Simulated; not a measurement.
# H2ClO (doublet): inputs that go wrong at distance Cl1–H2 along a hydrogen transfer = 1.318 Å

2 inputs are run for H2ClO (doublet) as typed; the log has to tell whether the result can be used and what must change.

The runs use an electronic-structure code, Gaussian basis; the settings change from run to run.

## Step 1: The geometry

The geometry derives from fragments relaxed apart (PBE0/def2-TZVP) and kept rigid, so it is no stationary point. A hydrogen atom is moved between rigid fragments.

4 atoms, charge 0, spin multiplicity 2.

Atoms are counted from 1 here; the program's logs count them from 0.

Bond lengths: Cl1–H2 1.318 Å, H2–O3 1.228 Å, O3–H4 0.973 Å. Angles: Cl1–H2–O3 180.0°, H2–O3–H4 105.0°.

As a file:

```xyz
4

Cl   -0.83943    0.01772    0.00000
H     0.47857    0.01772    0.00000
O     1.70657    0.01772    0.00000
H     1.95843   -0.92223    0.00000
```

## Step 2: Attempt 1

File in.yaml:

```yaml
crystal:
  periodic: [false, false, false]
  atoms:
    - {symbol: Cl, position_ang: [-0.839432, 0.017719, 0.000000]}
    - {symbol: H, position_ang: [0.478568, 0.017719, 0.000000]}
    - {symbol: O, position_ang: [1.706568, 0.017719, 0.000000]}
    - {symbol: H, position_ang: [1.958426, -0.922231, 0.000000]}
basis:
  gaussian: {orbitals: "6-31G*"}
magnetization: {spin_polarized: false, initial_magnetization: 1}
correlation: {method: sc_nevpt2, electrons: all, active_space: {window: {electrons: 17, orbitals: 9}, states: [{multiplicity: 2, weights: [1, 0.5, 0.5, 1]}]}}
output: {forces: true}
```

Launch:

```bash
$ dft run in.yaml --threads 1 --pin off --events-out ev --progress --plain --max-ram 2393MiB
```

Log:

```text
Functional definition: HF
  name "HF"
  cite "Fock, Z. Phys. 61, 126 (1930) doi:10.1007/BF01340294"
  parent pbe
  exchange = exact_x
  correlation = 0
606 factors; integrals over basis functions are off by at most 1.4e-7 eV
mean field evaluation 1: about -14567.2113 eV, gradient 2.1e1 eV
mean field evaluation 2: about -14567.2144 eV, gradient 2.1e1 eV
mean field evaluation 4: about -14568.6768 eV, gradient 2.7e0 eV
mean field evaluation 8: about -14568.8909 eV, gradient 2.4e-1 eV
mean field evaluation 16: about -14568.8947 eV, gradient 6.0e-1 eV
mean field evaluation 32: about -14563.8623 eV, gradient 3.6e1 eV
mean field evaluation 64: about -14568.6147 eV, gradient 4.6e0 eV
mean field evaluation 96: about -14568.8925 eV, gradient 2.0e-2 eV
mean field -14568.99685600 eV, -535.4007592374 hartree, gradient 1.6e-6 eV, S^2 0.750000; 8 other end points of the search recorded, 0 dependent functions left out
reference -14568.99685600 eV, -535.4007592374 hartree; 14, 13 occupied and 24, 25 virtual orbitals, 606 factors
state -14568.19884784 eV, -535.3714329784 hartree
state -14567.19055815 eV, -535.3343790157 hartree
state -14566.03414089 eV, -535.2918814650 hartree
state -14565.83098069 eV, -535.2844154654 hartree
state -14568.19884784 eV, -535.3714329784 hartree; corrected -14576.35453571 eV, -535.6711489792 hartree
state -14567.19055815 eV, -535.3343790157 hartree; corrected -14576.35787773 eV, -535.6712717965 hartree
state -14566.03414089 eV, -535.2918814650 hartree; corrected -14574.25498768 eV, -535.5939920125 hartree
state -14565.83098069 eV, -535.2844154654 hartree; corrected -14574.33767629 eV, -535.5970307629 hartree
WARN: 5 active orbitals are nearly empty or full. The corrections depend on them more than the energy does, and are more stable in an active space without them
the calculation of the forces begins
Error: an active orbital is full or empty, and SC-NEVPT2 has no forces then: leave it out of the active space
```

Wall time 2.8 s (1 thread of Arm Neoverse V2, shared host).

What is wrong: The run stopped with an error. It says: «an active orbital is full or empty, and SC-NEVPT2 has no forces then: leave it out of the active space». Cure: drop the forces, or choose an active space whose orbitals are all partly filled.

## Step 3: Attempt 2

File in.yaml:

```yaml
crystal:
  periodic: [false, false, false]
  atoms:
    - {symbol: Cl, position_ang: [-0.839432, 0.017719, 0.000000]}
    - {symbol: H, position_ang: [0.478568, 0.017719, 0.000000]}
    - {symbol: O, position_ang: [1.706568, 0.017719, 0.000000]}
    - {symbol: H, position_ang: [1.958426, -0.922231, 0.000000]}
basis:
  gaussian: {orbitals: def2-mTZVP, fitting: {mean_field: def2-universal-jkfit}}
magnetization: {spin_polarized: false, initial_magnetization: 1}
correlation: {method: sc_nevpt2, electrons: outside_noble_gas, active_space: {window: {electrons: 3, orbitals: 3}, places: [1, 2]}}
```

The command is unchanged.

Log:

```text
Error: invalid value for `correlation.active_space`: name one of window, places and ras
```

Run time: 0.03 s. Hardware: 1 thread of Arm Neoverse V2, shared host.

**Diagnosis.** The run was refused. The active space is defined twice. Fix: keep one definition.

## Step 4: Summary

| attempt | level | ended | cause | time |
| --- | --- | --- | --- | --- |
| 1 | NEVPT2(17,9)/6-31G* | stopped by an error | an active orbital is full or empty, and SC-NEVPT2 has no forces then: leave it out of the active space | 2.8 s |
| 2 | NEVPT2(3,3)/def2-mTZVP | refused | the active space is defined twice | 0.03 s |

1 stopped by an error, 1 refused.
